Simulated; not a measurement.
According to plane-wave PAW HSE06, CdTe in the zinc blende structure (F-43m) relaxes to a = 6.564 Å. Te has 4 nearest neighbours from 2.84 Å (tetrahedral); Cd has 4 nearest neighbours from 2.84 Å (tetrahedral).

The Kohn–Sham gap is 1.50 eV (direct). The valence maximum lies at Γ and the conduction minimum at Γ.

The bulk modulus is 39.6 GPa. Bader charges are Te -0.63, Cd +0.63 e.

Measured, for comparison: gap (eV) 1.63 [direct; static lattice; as given in Anna Miglio, Véronique Brousseau-Couture, Emile Godbout et al., npj Computational Materials (2020), arXiv:2011.12765] against 1.50 (no spin–orbit coupling); a (Å) 6.480 [room temperature; as given in M J Lucero, T M Henderson, G E Scuseria, Journal of Physics Condensed Matter (2012), arXiv:1111.4515] against 6.564; B₀ (GPa) 43.7 [room temperature; as given in arXiv:2303.01780] against 39.6. The calculation is for a static lattice.

Symmetry was held in the HSE06 relaxation. The hybrid was solved on a coarse mesh, the path and, where they were found, the r²SCAN edge points; its band edges are the extreme levels among these. Scalar-relativistic: spin–orbit coupling is off unless named, which matters more the heavier the elements.

Potentials: the later of the program's two PAW sets.
